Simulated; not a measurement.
YB2 in space group P6/mmm (No. 191; Y on 1a, B on 2d), LDA (plane waves, PAW), all energies at zero smearing, with the estimated change up to a 700 eV cutoff added, with one set of potentials and settings (totals compare only within such a set). Cell of 3 atoms (1 Y, 2 B): -4047.018 eV.

```
element                reference phase  E (eV/atom)
-------  -----------------------------  -----------
Y        P6_3/mmc, 2 atoms in the cell   -3745.5584
B           R-3m, 12 atoms in the cell    -149.7758
```

Formation energy per atom, worked out: (-4047.018 − 1×(-3745.5584) − 2×(-149.7758))/3 = -0.636 eV/atom (-61 kJ per mol of atoms), at 0 K, without zero-point energy or fitted corrections.

Measured, for comparison: ΔH_f (eV/atom) -0.37 [room temperature; 298 K; as given in Amanda Wang, Ryan Kingsbury, Matthew McDermott et al., Scientific Reports (2021), doi:10.1038/s41598-021-94550-5] against -0.64. The calculation is for a static lattice.

The workflow started from a Materials Project entry (that database holds measured and hypothetical structures alike); the Crystallography Open Database files this formula in space group No. 191, but the cells were not matched. Whether it is the stable phase at ambient conditions was not checked. The cell was relaxed with LDA under the symmetry of its start; of distortions, only those at the zone centre were tested. No spin polarisation was allowed. The references are the lowest solids computed at this level, not always the standard phases.

Potentials: the later of the program's two PAW sets.
